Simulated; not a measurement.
# HNO₃: a few dozen steps of dynamics

Aim: follow HNO₃ for 50 steps at constant energy (1000 K) and see how far bonds stretch and how energy moves between motion and potential.

The runs use an electronic-structure code, Gaussian basis; PBE/6-31G* with D3(BJ) dispersion.

## Step 1: Structure used throughout

The structure was relaxed beforehand with PBE0-D4 in a triple-zeta def2 set.

SMILES `O=[N+]([O-])O`, 5 atoms, charge 0, spin multiplicity 1.

Atoms are counted from 1 here; the program's logs count them from 0.

Bond lengths: O1–N2 1.186 Å, N2–O3 1.201 Å, N2–O4 1.385 Å, O4–H5 0.970 Å. Angles: O1–N2–O3 130.2°, O1–N2–O4 114.2°, O3–N2–O4 115.7°, N2–O4–H5 103.1°.

## Step 2: The run

Input file in.yaml:

```yaml
crystal:
  periodic: [false, false, false]
  atoms:
    - {symbol: O, position_ang: [1.317858, -0.315824, 0.746459]}
    - {symbol: N, position_ang: [0.253096, -0.279661, 0.226215]}
    - {symbol: O, position_ang: [-0.596391, -1.123918, 0.141468]}
    - {symbol: O, position_ang: [-0.044118, 0.932984, -0.373944]}
    - {symbol: H, position_ang: [-0.930444, 0.786409, -0.740187]}
basis:
  gaussian: {orbitals: "6-31G*"}
hamiltonian: {xc: {name: PBE}, dispersion: d3bj}
md: {timestep: 1 fs, n_steps: 50, ensemble: nve, temperature: 1000, initial_velocities: maxwell_boltzmann, seed: 287}
```

Command:

```bash
> dft run in.yaml --threads 4 --pin off --events-out ev --progress --plain --max-ram 10444MiB
```

What it wrote:

```text
Functional definition: PBE
  name "PBE"
  cite "Perdew, Burke & Ernzerhof, Phys. Rev. Lett. 77, 3865 (1996) doi:10.1103/PhysRevLett.77.3865"
  parent pbe
  parameter kappa = 0.804
  parameter beta = 0.06672455060314922
  exchange = pbe_x(kappa = kappa, mu = beta*pi^2/3)
  correlation = pbe_c(beta = beta)
629 factors; their error is unknown
mean field evaluation 1: about -7630.1222 eV, gradient 6.2e1 eV
mean field evaluation 2: about -7614.0812 eV, gradient 1.2e2 eV
mean field evaluation 4: about -7635.7214 eV, gradient 1.4e1 eV
mean field evaluation 8: about -7636.0979 eV, gradient 2.7e-2 eV
mean field -7636.06598871 eV, -280.6202491737 hartree, gradient 8.4e-5 eV, S^2 0.000000; 0 other end points of the search recorded, 0 dependent functions left out
the calculation of the forces begins
reference -7636.06600042 eV, -280.6202496040 hartree; 16, 16 occupied and 46, 46 virtual orbitals, 629 factors
md step     0: t =     0.00 fs  T =  1000.0 K  F+E_penalty+E_count = -7636.12227334 eV  E_kin = 0.387780 eV  conserved = -7635.73449335 eV  (26 SCF iters)
these checks for a lower state are left out or cut short: starts, cluster_reference, orbital_swaps, neighbouring_geometries, increment
629 factors; their error is unknown
mean field evaluation 16: about -7636.0994 eV, gradient 3.0e0 eV
mean field -7636.09999988 eV, -280.6214990610 hartree, gradient 2.6e-5 eV, S^2 0.000000; 0 other end points of the search recorded, 0 dependent functions left out
the calculation of the forces begins
reference -7636.10001168 eV, -280.6214994949 hartree; 16, 16 occupied and 46, 46 virtual orbitals, 629 factors
md step     1: t =     1.00 fs  T =  1086.4 K  F+E_penalty+E_count = -7636.15615714 eV  E_kin = 0.421275 eV  conserved = -7635.73488218 eV  (29 SCF iters, 3 dispersion substeps)
these checks for a lower state are left out or cut short: starts, cluster_reference, orbital_swaps, neighbouring_geometries, increment
629 factors; their error is unknown
mean field -7636.07734729 eV, -280.6206665939 hartree, gradient 1.2e-5 eV, S^2 0.000000; 0 other end points of the search recorded, 0 dependent functions left out
the calculation of the forces begins
reference -7636.07735920 eV, -280.6206670313 hartree; 16, 16 occupied and 46, 46 virtual orbitals, 629 factors
md step     2: t =     2.00 fs  T =  1032.9 K  F+E_penalty+E_count = -7636.13337213 eV  E_kin = 0.400543 eV  conserved = -7635.73282875 eV  (29 SCF iters, 3 dispersion substeps)
[... from here on, the SCF cycles and remarks between the steps are left out ...]
md step     3: t =     3.00 fs  T =   905.3 K  F+E_penalty+E_count = -7636.08179624 eV  E_kin = 0.351064 eV  conserved = -7635.73073235 eV  (31 SCF iters, 3 dispersion substeps)
md step     4: t =     4.00 fs  T =   779.1 K  F+E_penalty+E_count = -7636.03222159 eV  E_kin = 0.302135 eV  conserved = -7635.73008634 eV  (31 SCF iters, 3 dispersion substeps)
md step     5: t =     5.00 fs  T =   679.5 K  F+E_penalty+E_count = -7635.99426294 eV  E_kin = 0.263491 eV  conserved = -7635.73077146 eV  (30 SCF iters, 3 dispersion substeps)
md step     6: t =     6.00 fs  T =   584.3 K  F+E_penalty+E_count = -7635.95788506 eV  E_kin = 0.226597 eV  conserved = -7635.73128841 eV  (31 SCF iters, 3 dispersion substeps)
md step     7: t =     7.00 fs  T =   481.3 K  F+E_penalty+E_count = -7635.91666303 eV  E_kin = 0.186636 eV  conserved = -7635.73002662 eV  (31 SCF iters, 3 dispersion substeps)
md step     8: t =     8.00 fs  T =   413.9 K  F+E_penalty+E_count = -7635.88905674 eV  E_kin = 0.160518 eV  conserved = -7635.72853833 eV  (31 SCF iters, 3 dispersion substeps)
md step     9: t =     9.00 fs  T =   426.3 K  F+E_penalty+E_count = -7635.89492161 eV  E_kin = 0.165297 eV  conserved = -7635.72962425 eV  (31 SCF iters, 3 dispersion substeps)
md step    10: t =    10.00 fs  T =   485.3 K  F+E_penalty+E_count = -7635.91942359 eV  E_kin = 0.188178 eV  conserved = -7635.73124597 eV  (31 SCF iters, 3 dispersion substeps)
md step    11: t =    11.00 fs  T =   536.1 K  F+E_penalty+E_count = -7635.93902095 eV  E_kin = 0.207906 eV  conserved = -7635.73111489 eV  (32 SCF iters, 3 dispersion substeps)
md step    12: t =    12.00 fs  T =   577.1 K  F+E_penalty+E_count = -7635.95416203 eV  E_kin = 0.223773 eV  conserved = -7635.73038899 eV  (31 SCF iters, 3 dispersion substeps)
md step    13: t =    13.00 fs  T =   631.3 K  F+E_penalty+E_count = -7635.97541012 eV  E_kin = 0.244803 eV  conserved = -7635.73060728 eV  (31 SCF iters, 3 dispersion substeps)
md step    14: t =    14.00 fs  T =   691.4 K  F+E_penalty+E_count = -7636.00005412 eV  E_kin = 0.268103 eV  conserved = -7635.73195129 eV  (31 SCF iters, 3 dispersion substeps)
md step    15: t =    15.00 fs  T =   711.2 K  F+E_penalty+E_count = -7636.00891652 eV  E_kin = 0.275792 eV  conserved = -7635.73312444 eV  (31 SCF iters, 3 dispersion substeps)
md step    16: t =    16.00 fs  T =   656.7 K  F+E_penalty+E_count = -7635.98679288 eV  E_kin = 0.254645 eV  conserved = -7635.73214741 eV  (31 SCF iters, 3 dispersion substeps)
md step    17: t =    17.00 fs  T =   567.9 K  F+E_penalty+E_count = -7635.94995336 eV  E_kin = 0.220234 eV  conserved = -7635.72971976 eV  (27 SCF iters, 3 dispersion substeps)
md step    18: t =    18.00 fs  T =   524.0 K  F+E_penalty+E_count = -7635.93289601 eV  E_kin = 0.203196 eV  conserved = -7635.72970049 eV  (31 SCF iters, 3 dispersion substeps)
md step    19: t =    19.00 fs  T =   529.2 K  F+E_penalty+E_count = -7635.93688914 eV  E_kin = 0.205207 eV  conserved = -7635.73168207 eV  (31 SCF iters, 3 dispersion substeps)
md step    20: t =    20.00 fs  T =   521.8 K  F+E_penalty+E_count = -7635.93466285 eV  E_kin = 0.202360 eV  conserved = -7635.73230272 eV  (31 SCF iters, 3 dispersion substeps)
md step    21: t =    21.00 fs  T =   477.7 K  F+E_penalty+E_count = -7635.91656110 eV  E_kin = 0.185224 eV  conserved = -7635.73133724 eV  (31 SCF iters, 3 dispersion substeps)
md step    22: t =    22.00 fs  T =   430.9 K  F+E_penalty+E_count = -7635.89721569 eV  E_kin = 0.167104 eV  conserved = -7635.73011163 eV  (31 SCF iters, 3 dispersion substeps)
md step    23: t =    23.00 fs  T =   428.1 K  F+E_penalty+E_count = -7635.89563979 eV  E_kin = 0.166023 eV  conserved = -7635.72961727 eV  (31 SCF iters, 3 dispersion substeps)
md step    24: t =    24.00 fs  T =   487.9 K  F+E_penalty+E_count = -7635.91924463 eV  E_kin = 0.189209 eV  conserved = -7635.73003557 eV  (31 SCF iters, 3 dispersion substeps)
md step    25: t =    25.00 fs  T =   597.9 K  F+E_penalty+E_count = -7635.96225544 eV  E_kin = 0.231871 eV  conserved = -7635.73038454 eV  (31 SCF iters, 3 dispersion substeps)
md step    26: t =    26.00 fs  T =   744.6 K  F+E_penalty+E_count = -7636.01931184 eV  E_kin = 0.288751 eV  conserved = -7635.73056100 eV  (31 SCF iters, 3 dispersion substeps)
md step    27: t =    27.00 fs  T =   907.9 K  F+E_penalty+E_count = -7636.08450018 eV  E_kin = 0.352047 eV  conserved = -7635.73245287 eV  (31 SCF iters, 3 dispersion substeps)
md step    28: t =    28.00 fs  T =  1015.8 K  F+E_penalty+E_count = -7636.12865419 eV  E_kin = 0.393926 eV  conserved = -7635.73472845 eV  (31 SCF iters, 3 dispersion substeps)
md step    29: t =    29.00 fs  T =   991.1 K  F+E_penalty+E_count = -7636.11867773 eV  E_kin = 0.384320 eV  conserved = -7635.73435743 eV  (30 SCF iters, 3 dispersion substeps)
md step    30: t =    30.00 fs  T =   842.0 K  F+E_penalty+E_count = -7636.05858105 eV  E_kin = 0.326504 eV  conserved = -7635.73207698 eV  (30 SCF iters, 3 dispersion substeps)
md step    31: t =    31.00 fs  T =   648.4 K  F+E_penalty+E_count = -7635.98159356 eV  E_kin = 0.251439 eV  conserved = -7635.73015473 eV  (31 SCF iters, 3 dispersion substeps)
md step    32: t =    32.00 fs  T =   482.6 K  F+E_penalty+E_count = -7635.91683306 eV  E_kin = 0.187139 eV  conserved = -7635.72969423 eV  (31 SCF iters, 3 dispersion substeps)
md step    33: t =    33.00 fs  T =   364.4 K  F+E_penalty+E_count = -7635.87155297 eV  E_kin = 0.141317 eV  conserved = -7635.73023617 eV  (31 SCF iters, 3 dispersion substeps)
md step    34: t =    34.00 fs  T =   281.2 K  F+E_penalty+E_count = -7635.83896437 eV  E_kin = 0.109038 eV  conserved = -7635.72992670 eV  (31 SCF iters, 3 dispersion substeps)
md step    35: t =    35.00 fs  T =   251.8 K  F+E_penalty+E_count = -7635.82564736 eV  E_kin = 0.097652 eV  conserved = -7635.72799560 eV  (27 SCF iters, 3 dispersion substeps)
md step    36: t =    36.00 fs  T =   336.5 K  F+E_penalty+E_count = -7635.85838826 eV  E_kin = 0.130486 eV  conserved = -7635.72790222 eV  (31 SCF iters, 3 dispersion substeps)
md step    37: t =    37.00 fs  T =   531.5 K  F+E_penalty+E_count = -7635.93699267 eV  E_kin = 0.206109 eV  conserved = -7635.73088408 eV  (31 SCF iters, 3 dispersion substeps)
md step    38: t =    38.00 fs  T =   739.7 K  F+E_penalty+E_count = -7636.01965526 eV  E_kin = 0.286839 eV  conserved = -7635.73281639 eV  (31 SCF iters, 3 dispersion substeps)
md step    39: t =    39.00 fs  T =   888.1 K  F+E_penalty+E_count = -7636.07706520 eV  E_kin = 0.344376 eV  conserved = -7635.73268965 eV  (31 SCF iters, 3 dispersion substeps)
md step    40: t =    40.00 fs  T =   974.0 K  F+E_penalty+E_count = -7636.11014362 eV  E_kin = 0.377714 eV  conserved = -7635.73242954 eV  (31 SCF iters, 3 dispersion substeps)
md step    41: t =    41.00 fs  T =  1007.7 K  F+E_penalty+E_count = -7636.12381160 eV  E_kin = 0.390781 eV  conserved = -7635.73303082 eV  (32 SCF iters, 3 dispersion substeps)
md step    42: t =    42.00 fs  T =   971.1 K  F+E_penalty+E_count = -7636.11057075 eV  E_kin = 0.376580 eV  conserved = -7635.73399120 eV  (31 SCF iters, 3 dispersion substeps)
md step    43: t =    43.00 fs  T =   836.1 K  F+E_penalty+E_count = -7636.05793191 eV  E_kin = 0.324230 eV  conserved = -7635.73370174 eV  (31 SCF iters, 3 dispersion substeps)
md step    44: t =    44.00 fs  T =   626.1 K  F+E_penalty+E_count = -7635.97349865 eV  E_kin = 0.242789 eV  conserved = -7635.73070956 eV  (30 SCF iters, 3 dispersion substeps)
md step    45: t =    45.00 fs  T =   454.6 K  F+E_penalty+E_count = -7635.90361978 eV  E_kin = 0.176274 eV  conserved = -7635.72734541 eV  (31 SCF iters, 3 dispersion substeps)
md step    46: t =    46.00 fs  T =   433.2 K  F+E_penalty+E_count = -7635.89629717 eV  E_kin = 0.167970 eV  conserved = -7635.72832692 eV  (31 SCF iters, 3 dispersion substeps)
md step    47: t =    47.00 fs  T =   532.7 K  F+E_penalty+E_count = -7635.93828051 eV  E_kin = 0.206582 eV  conserved = -7635.73169897 eV  (31 SCF iters, 3 dispersion substeps)
md step    48: t =    48.00 fs  T =   639.0 K  F+E_penalty+E_count = -7635.98063012 eV  E_kin = 0.247773 eV  conserved = -7635.73285698 eV  (31 SCF iters, 3 dispersion substeps)
md step    49: t =    49.00 fs  T =   700.0 K  F+E_penalty+E_count = -7636.00337857 eV  E_kin = 0.271448 eV  conserved = -7635.73193047 eV  (31 SCF iters, 3 dispersion substeps)
these checks for a lower state are left out or cut short: starts, cluster_reference, orbital_swaps, neighbouring_geometries, increment
629 factors; their error is unknown
mean field -7635.96183685 eV, -280.6164216633 hartree, gradient 1.1e-5 eV, S^2 0.000000; 0 other end points of the search recorded, 0 dependent functions left out
the calculation of the forces begins
reference -7635.96184864 eV, -280.6164220968 hartree; 16, 16 occupied and 46, 46 virtual orbitals, 629 factors
629 factors; their error is unknown
mean field evaluation 416: about -7635.9618 eV, gradient 1.2e-3 eV
mean field -7635.96183685 eV, -280.6164216633 hartree, gradient 1.3e-5 eV, S^2 0.000000; 1 other end points of the search recorded, 0 dependent functions left out
the calculation of the forces begins
reference -7635.96184864 eV, -280.6164220968 hartree; 16, 16 occupied and 46, 46 virtual orbitals, 629 factors
md step    50: t =    50.00 fs  T =   740.0 K  F+E_penalty+E_count = -7636.01805123 eV  E_kin = 0.286949 eV  conserved = -7635.73110237 eV  (27 SCF iters, 3 dispersion substeps)
Total energy: -7636.01806302 eV, -280.6184879372 hartree
Atom 0 at     1.327565    -0.288654     0.741667 Å, force     3.095305    -0.870082     2.031638 eV/Å
Atom 1 at     0.254937    -0.307846     0.280345 Å, force    -2.223283     1.330243    -2.651345 eV/Å
Atom 2 at    -0.618815    -1.136133     0.117514 Å, force    -0.365176    -1.102258     0.732726 eV/Å
Atom 3 at    -0.026553     0.940014    -0.403880 Å, force    -1.973381     0.361587    -0.080202 eV/Å
Atom 4 at    -1.032973     0.829119    -0.560969 Å, force     1.466536     0.280510    -0.032817 eV/Å
Dipole moment:    -0.327838     0.146636    -0.101034 e Å
```

It took 18 s on 4 threads of Arm Neoverse V1, shared host; peak memory 0.27 GiB.

## Step 3: The trajectory

Every 4 steps, with energies from the start:

| time (fs) | T (K) | potential (meV) | conserved (meV) | N2–O4 (Å) |
| --- | --- | --- | --- | --- |
| 0.0 | 1000 | 0.0 | 0.00 | 1.385 |
| 4.0 | 779 | 90.1 | 4.41 | 1.382 |
| 8.0 | 414 | 233.2 | 5.95 | 1.411 |
| 12.0 | 577 | 168.1 | 4.10 | 1.470 |
| 16.0 | 657 | 135.5 | 2.35 | 1.538 |
| 20.0 | 522 | 187.6 | 2.19 | 1.578 |
| 24.0 | 488 | 203.0 | 4.46 | 1.565 |
| 28.0 | 1016 | -6.4 | -0.24 | 1.503 |
| 32.0 | 483 | 205.4 | 4.80 | 1.430 |
| 36.0 | 336 | 263.9 | 6.59 | 1.389 |
| 40.0 | 974 | 12.1 | 2.06 | 1.392 |
| 44.0 | 626 | 148.8 | 3.78 | 1.426 |
| 48.0 | 639 | 141.6 | 1.64 | 1.450 |

Positions (Å) and forces (eV/Å) at 50.0 fs:

```xyz
5

O     1.328   -0.289    0.742    3.095   -0.870    2.032
N     0.255   -0.308    0.280   -2.223    1.330   -2.651
O    -0.619   -1.136    0.118   -0.365   -1.102    0.733
O    -0.027    0.940   -0.404   -1.973    0.362   -0.080
H    -1.033    0.829   -0.561    1.467    0.281   -0.033
```

## Step 4: Outcome

| quantity | value |
| --- | --- |
| length | 50 steps of 1.0 fs |
| temperature, first and last frame | 1000, 740 K |
| temperature, second half | mean 675 K, from 252 to 1016 K |
| swing of the potential | 331 meV |
| largest change of the conserved energy | 7.15 meV |
| range of N2–O4 | 1.380 to 1.580 Å |

What this shows: The temperature starts at 1000 K and ranges from 252 to 1086 K; in so small a system it swings widely. The conserved energy moves by 7.15 meV, 2.2 % of the potential's swing, so the step is short enough for this stretch. N2–O4 swings most, by 0.20 Å; no bond breaks. A run of 50 fs gives no averages.
